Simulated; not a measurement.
**SiH3+ (singlet): trial inputs and their diagnosis at distance Si1–H3 = 1.472 Å**

2 inputs are run for SiH3+ (singlet) as typed; the log has to tell whether the result can be used and what must change.

Program: an electronic-structure code, Gaussian basis. Level of theory: the settings change from run to run. These are calculated values, not measurements.

26 further runs of the same task are left out: 6 for a known fault of the program, 1 for a mislabelled method, 15 that didn't finish, 4 set aside as unsound or not needed.

**1. The geometry**

The geometry derives from a PBE0/def2-TZVP stationary point (not a proven minimum). One bond is set to the value named and the two fragments are kept rigid.

4 atoms, charge 1, spin multiplicity 1.

Atoms are counted from 1 here; the program's logs count them from 0.

Bond lengths: Si1–H2 1.472 Å, Si1–H3 1.472 Å, Si1–H4 1.472 Å. Angles: H2–Si1–H3 120.0°, H2–Si1–H4 120.0°, H3–Si1–H4 120.0°.

Geometry (Å):

```csv
atom,x (Å),y (Å),z (Å)
Si1,0.0000,0.0000,0.0000
H2,1.4719,0.0142,-0.0001
H3,-0.7483,1.2676,-0.0029
H4,-0.7237,-1.2818,0.0030
```

**2. Try 1**

in.yaml

```yaml
crystal:
  periodic: [false, false, false]
  atoms:
    - {symbol: Si, position_ang: [0.000000, 0.000000, 0.000000]}
    - {symbol: H, position_ang: [1.471943, 0.014227, -0.000096]}
    - {symbol: H, position_ang: [-0.748293, 1.267623, -0.002905]}
    - {symbol: H, position_ang: [-0.723650, -1.281850, 0.003001]}
basis:
  gaussian: {orbitals: cc-pVDZ}
total_charge: 1
magnetization: {spin_polarized: false}
correlation: {method: ccsd_t, frozen_orbitals: {Si: 0}}
```

Started as:

```
> dft run in.yaml --threads 1 --pin off --events-out ev --progress --plain --max-ram 2393MiB
```

Output:

```text
Functional definition: HF
  name "HF"
  cite "Fock, Z. Phys. 61, 126 (1930) doi:10.1007/BF01340294"
  parent pbe
  exchange = exact_x
  correlation = 0
Error: "frozen_orbitals" has no count for H
```

Run time: 0.03 s. Hardware: 1 thread of Intel Xeon Platinum 8259CL at 2.50GHz, shared host.

**Diagnosis.** The run was refused. The frozen-orbital counts are incomplete or too large. Cure: leave frozen_orbitals out, or give each element a count that its core has.

**3. Try 2**

in.yaml

```yaml
crystal:
  periodic: [false, false, false]
  atoms:
    - {symbol: Si, position_ang: [0.000000, 0.000000, 0.000000]}
    - {symbol: H, position_ang: [1.471943, 0.014227, -0.000096]}
    - {symbol: H, position_ang: [-0.748293, 1.267623, -0.002905]}
    - {symbol: H, position_ang: [-0.723650, -1.281850, 0.003001]}
basis:
  gaussian: {orbitals: "6-31G*"}
total_charge: 1
magnetization: {spin_polarized: true, initial_magnetization: 1}
correlation: {method: ccsd_t, electrons: valence}
output: {forces: true}
```

The command is unchanged.

Output:

```text
Error: a molecule whose nuclei and cores have a total charge of 17 cannot have a net charge of 1 together with 1 unpaired electrons
```

Run time: 0.03 s. Hardware: 1 thread of Intel Xeon Platinum 8259CL at 2.50GHz, shared host.

**Diagnosis.** The run was refused. The number of unpaired electrons doesn't fit the electron count. To mend it, make charge and initial_magnetization agree.

**4. Summary**

```csv
try,level,ended,cause,time
1,CCSD(T) on RHF/cc-pVDZ,refused,the frozen-orbital counts are incomplete or too large,0.03 s
2,CCSD(T) on UHF/6-31G*,refused,the number of unpaired electrons doesn't fit the electron count,0.03 s
```

2 refused.
